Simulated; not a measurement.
**P₃H (triplet): from Hartree-Fock to the top rungs at a displaced geometry (v1), cc-pVDZ**

Aim: climb from Hartree-Fock through coupled cluster and multireference methods for P₃H (triplet) at one geometry and basis, and see what each rung misses.

Program: an electronic-structure code, Gaussian basis. Level of theory: cc-pVDZ, core rule «outside noble gas», up to 15 orbitals frozen. These are calculated values, not measurements.

To be run: UHF; CCSD(T) on ROHF; CCSD(T) on UHF; BCCD(T) on ROHF; CISD as a restricted active space (open shells left free, so some higher excitations enter); CCSDT(Q) on ROHF; CCSDT(Q) on UHF; CASSCF and MRCISD+Q, 10 electrons in 10 orbitals; CASSCF and NEVPT2, 10 electrons in 10 orbitals.

24 further runs of the same task are left out: 2 for a known fault of the program, 8 that didn't finish, 14 set aside as unsound or not needed. Runs told in other sessions of the task aren't counted.

## Step 1: The system

The geometry is a PBE0/def2-TZVP stationary point (not a proven minimum) with its atoms shifted at random (size 0.040 Å).

4 atoms, charge 0, spin multiplicity 3.

Atoms are counted from 1 here; the program's logs count them from 0.

Bond lengths: P1–P2 2.052 Å, P2–P3 2.100 Å, P3–H4 1.367 Å. Angles: P1–P2–P3 103.3°, P2–P3–H4 95.9°.

In the tables R marks a restricted open-shell determinant and U an unrestricted one; 'valence' is the active space of 10 electrons in 10 orbitals; energies count from the table's Hartree-Fock row.

## Step 2: UHF

Contents of in.yaml:

```yaml
crystal:
  periodic: [false, false, false]
  atoms:
    - {symbol: P, position_ang: [-0.014670, -0.429388, 1.646396]}
    - {symbol: P, position_ang: [-0.015503, 0.852815, 0.044902]}
    - {symbol: P, position_ang: [0.032461, -0.440958, -1.608143]}
    - {symbol: H, position_ang: [-0.070316, 0.538735, -2.555322]}
basis:
  gaussian: {orbitals: cc-pVDZ}
magnetization: {spin_polarized: true, initial_magnetization: 2}
hamiltonian: {xc: hf}
output: {orbitals: {seedname: orbitals}}
```

The run is started by

```console
$ dft run in.yaml --threads 1 --pin off --events-out ev --progress --plain --max-ram 2393MiB
```

The log of the run:

```text
Functional definition: HF
  name "HF"
  cite "Fock, Z. Phys. 61, 126 (1930) doi:10.1007/BF01340294"
  parent pbe
  exchange = exact_x
  correlation = 0
623 factors; integrals over basis functions are off by at most 1.1e-3 eV
mean field evaluation 1: about -27829.2629 eV, gradient 8.2e0 eV
mean field evaluation 2: about -27829.2733 eV, gradient 8.2e0 eV
mean field evaluation 4: about -27830.6952 eV, gradient 2.9e0 eV
mean field evaluation 8: about -27831.1304 eV, gradient 2.8e-1 eV
mean field evaluation 16: about -27828.4515 eV, gradient 5.9e-1 eV
mean field -27831.13346657 eV, -1022.7752902767 hartree, gradient 2.5e-5 eV, S^2 2.436707; 1 other end points of the search recorded, 0 dependent functions left out
reference -27831.13346657 eV, -1022.7752902767 hartree; 24, 22 occupied and 35, 37 virtual orbitals, 623 factors
Total energy: -27831.13346657 eV, -1022.7752902767 hartree
```

Run time: 1.2 s. Hardware: 1 thread of Arm Neoverse V1, shared host.

From the report: ⟨S²⟩ of the determinant 2.437 (pure triplet: 2.00).

## Step 3: CCSD(T) on ROHF

Changes to in.yaml since step 2:

```diff
@@ -9,4 +9,4 @@
   gaussian: {orbitals: cc-pVDZ}
-magnetization: {spin_polarized: true, initial_magnetization: 2}
-hamiltonian: {xc: hf}
-output: {orbitals: {seedname: orbitals}}
+magnetization: {spin_polarized: false, initial_magnetization: 2}
+correlation: {method: ccsd_t, electrons: outside_noble_gas}
+output: {forces: true}
```

Launched as before.

The log of the run, cut to the lines that bear on the results:

```text
Functional definition: HF
  name "HF"
  cite "Fock, Z. Phys. 61, 126 (1930) doi:10.1007/BF01340294"
  parent pbe
[...]
623 factors; integrals over basis functions are off by at most 1.1e-3 eV
[...]
mean field -27830.26040563 eV, -1022.7432058789 hartree, gradient 5.4e-6 eV, S^2 2.000000; 9 other end points of the search recorded, 0 dependent functions left out
[...]
determinant -27830.26040563 eV, -1022.7432058789 hartree, with singles and doubles -27840.21233872 eV, -1023.1089326742 hartree
determinant -27830.21650149 eV, -1022.7415924314 hartree, with singles and doubles -27840.21611712 eV, -1023.1090715278 hartree
determinant -27830.18660504 eV, -1022.7404937571 hartree, with singles and doubles -27840.22779920 eV, -1023.1095008363 hartree
determinant -27828.21035754 eV, -1022.6678680012 hartree, with singles and doubles -27838.03082473 eV, -1023.0287635137 hartree
[...]
15 core orbitals not correlated: weight in the atoms' cores, before any rotation towards them, 1.000 or more for the frozen orbitals, at most 0.000 for the correlated occupied ones
reference -27830.18660504 eV, -1022.7404937571 hartree; 9, 7 occupied and 35, 37 virtual orbitals, 623 factors
second order -8.72020454 eV of doubles, -0.23993518 eV of singles
cycle   1  -10.04184138 eV  change    1.7e-6 eV  update   4.2e-6
[...]
cycle   3  -10.04184180 eV  change   -1.9e-6 eV  update   1.6e-6
perturbative correction -0.46902453 eV, -0.0172363334 hartree
[...]
Total energy: -27840.69747136 eV, -1023.1267609700 hartree
Atom 0 at    -0.014670    -0.429388     1.646396 Å, force     0.027754    -0.726803     0.859379 eV/Å
Atom 1 at    -0.015503     0.852815     0.044902 Å, force    -0.060304     1.402214    -0.206186 eV/Å
Atom 2 at     0.032461    -0.440958    -1.608143 Å, force     0.129290    -2.032462     0.445153 eV/Å
Atom 3 at    -0.070316     0.538735    -2.555322 Å, force    -0.096740     1.357051    -1.098346 eV/Å
Dipole moment:    -0.003838     0.047497    -0.133877 e Å
```

Run time: 28 s. Hardware: 1 thread of Arm Neoverse V1, shared host.

From the report: correlation -10.5109 eV; T1 0.041; largest double amplitude 0.12.

## Step 4: CCSD(T) on UHF

Changes to in.yaml since step 3:

```diff
@@ -9,3 +9,3 @@
   gaussian: {orbitals: cc-pVDZ}
-magnetization: {spin_polarized: false, initial_magnetization: 2}
+magnetization: {spin_polarized: true, initial_magnetization: 2}
 correlation: {method: ccsd_t, electrons: outside_noble_gas}
```

Same command.

The log of the run, cut to the lines that bear on the results:

```text
Functional definition: HF
  name "HF"
  cite "Fock, Z. Phys. 61, 126 (1930) doi:10.1007/BF01340294"
  parent pbe
[...]
623 factors; integrals over basis functions are off by at most 1.1e-3 eV
[...]
mean field -27831.13346657 eV, -1022.7752902767 hartree, gradient 2.9e-6 eV, S^2 2.436707; 2 other end points of the search recorded, 0 dependent functions left out
determinant -27831.13346657 eV, -1022.7752902767 hartree, with singles and doubles -27840.26472459 eV, -1023.1108578196 hartree
determinant -27828.48614206 eV, -1022.6780028953 hartree, with singles and doubles -27838.03662124 eV, -1023.0289765315 hartree
15 core orbitals not correlated: weight in the atoms' cores, before any rotation towards them, 1.000 or more for the frozen orbitals, at most 0.000 for the correlated occupied ones
reference -27831.13346657 eV, -1022.7752902767 hartree; 9, 7 occupied and 35, 37 virtual orbitals, 623 factors
second order -7.65966395 eV of doubles, -0.00000000 eV of singles
cycle   1  -9.13266943 eV  change   -1.4e-3 eV  update   2.7e-3
[...]
cycle  14  -9.13773367 eV  change   -3.6e-7 eV  update   5.4e-7
perturbative correction -0.40107822 eV, -0.0147393526 hartree
[...]
Total energy: -27840.67227846 eV, -1023.1258351479 hartree
Atom 0 at    -0.014670    -0.429388     1.646396 Å, force     0.029034    -0.705495     0.825575 eV/Å
Atom 1 at    -0.015503     0.852815     0.044902 Å, force    -0.060734     1.356431    -0.211154 eV/Å
Atom 2 at     0.032461    -0.440958    -1.608143 Å, force     0.126500    -2.006345     0.481844 eV/Å
Atom 3 at    -0.070316     0.538735    -2.555322 Å, force    -0.094799     1.355409    -1.096264 eV/Å
Dipole moment:    -0.003726     0.046678    -0.133943 e Å
```

Run time: 16 s. Hardware: 1 thread of Arm Neoverse V1, shared host.

From the report: ⟨S²⟩ of the determinant 2.437 (pure triplet: 2.00); correlation -9.5388 eV; T1 0.045; largest double amplitude 0.11.

## Step 5: BCCD(T) on ROHF

Changes to in.yaml since step 4:

```diff
@@ -9,4 +9,3 @@
   gaussian: {orbitals: cc-pVDZ}
-magnetization: {spin_polarized: true, initial_magnetization: 2}
-correlation: {method: ccsd_t, electrons: outside_noble_gas}
-output: {forces: true}
+magnetization: {spin_polarized: false, initial_magnetization: 2}
+correlation: {method: bccd_t, electrons: outside_noble_gas}
```

Launched as before.

The log of the run, cut to the lines that bear on the results:

```text
Functional definition: HF
  name "HF"
  cite "Fock, Z. Phys. 61, 126 (1930) doi:10.1007/BF01340294"
  parent pbe
[...]
623 factors; integrals over basis functions are off by at most 1.1e-3 eV
[...]
mean field -27830.26040563 eV, -1022.7432058789 hartree, gradient 5.4e-6 eV, S^2 2.000000; 9 other end points of the search recorded, 0 dependent functions left out
[...]
determinant -27830.26040563 eV, -1022.7432058789 hartree, with singles and doubles -27840.21233872 eV, -1023.1089326742 hartree
determinant -27830.21650149 eV, -1022.7415924314 hartree, with singles and doubles -27840.21611712 eV, -1023.1090715278 hartree
determinant -27830.18660504 eV, -1022.7404937571 hartree, with singles and doubles -27840.22779920 eV, -1023.1095008363 hartree
determinant -27828.21035754 eV, -1022.6678680012 hartree, with singles and doubles -27838.03082473 eV, -1023.0287635137 hartree
[...]
determinant -27830.26040563 eV, -1022.7432058789 hartree, with singles and doubles -27840.21964149 eV, -1023.1092010461 hartree
determinant -27830.21650149 eV, -1022.7415924314 hartree, with singles and doubles -27840.22204385 eV, -1023.1092893313 hartree
determinant -27830.18660504 eV, -1022.7404937571 hartree, with singles and doubles -27840.22844807 eV, -1023.1095246820 hartree
15 core orbitals not correlated: weight in the atoms' cores, before any rotation towards them, 1.000 or more for the frozen orbitals, at most 0.000 for the correlated occupied ones
reference -27830.18660504 eV, -1022.7404937571 hartree; 9, 7 occupied and 35, 37 virtual orbitals, 623 factors
second order -8.72020454 eV of doubles, -0.23993518 eV of singles
cycle   1  -10.05106039 eV  change   -9.2e-3 eV  update   1.5e-2
[...]
cycle  12  -10.04913522 eV  change   -8.6e-9 eV  update   1.3e-5
perturbative correction -0.45560993 eV, -0.0167433559 hartree
Total energy: -27840.69135018 eV, -1023.1265360209 hartree
```

Wall time 22 s (1 thread of Arm Neoverse V1, shared host).

From the report: correlation -10.5047 eV; largest double amplitude 0.11.

## Step 6: CISD as a restricted active space (open shells left free, so some higher excitations enter)

Changes to in.yaml since step 5:

```diff
@@ -10,2 +10,2 @@
 magnetization: {spin_polarized: false, initial_magnetization: 2}
-correlation: {method: bccd_t, electrons: outside_noble_gas}
+correlation: {active_space: {ras: {orbitals: [7, 2, 35], electrons: 16, max_holes: 2, max_particles: 2}, fixed_orbitals: true}}
```

Same command.

The log of the run:

```text
Functional definition: HF
  name "HF"
  cite "Fock, Z. Phys. 61, 126 (1930) doi:10.1007/BF01340294"
  parent pbe
  exchange = exact_x
  correlation = 0
623 factors; integrals over basis functions are off by at most 1.1e-3 eV
mean field evaluation 1: about -27829.2486 eV, gradient 9.4e0 eV
mean field evaluation 2: about -27829.2589 eV, gradient 9.4e0 eV
mean field evaluation 4: about -27830.1229 eV, gradient 2.3e0 eV
mean field evaluation 8: about -27830.1863 eV, gradient 1.5e-1 eV
mean field evaluation 16: about -27830.2131 eV, gradient 2.2e-1 eV
mean field evaluation 32: about -27830.2604 eV, gradient 9.2e-6 eV
mean field evaluation 64: about -27830.2151 eV, gradient 4.3e-1 eV
mean field -27830.26040563 eV, -1022.7432058789 hartree, gradient 1.4e-6 eV, S^2 2.000000; 9 other end points of the search recorded, 0 dependent functions left out
reference -27830.26040563 eV, -1022.7432058789 hartree; 24, 22 occupied and 35, 37 virtual orbitals, 623 factors
state -27838.77433730 eV, -1023.0560870968 hartree
Total energy: -27838.77433730 eV, -1023.0560870968 hartree
```

Run time: 14 s. Hardware: 1 thread of Arm Neoverse V1, shared host.

From the report: 514,476 determinants.

(Continued in part 2 of 2.)
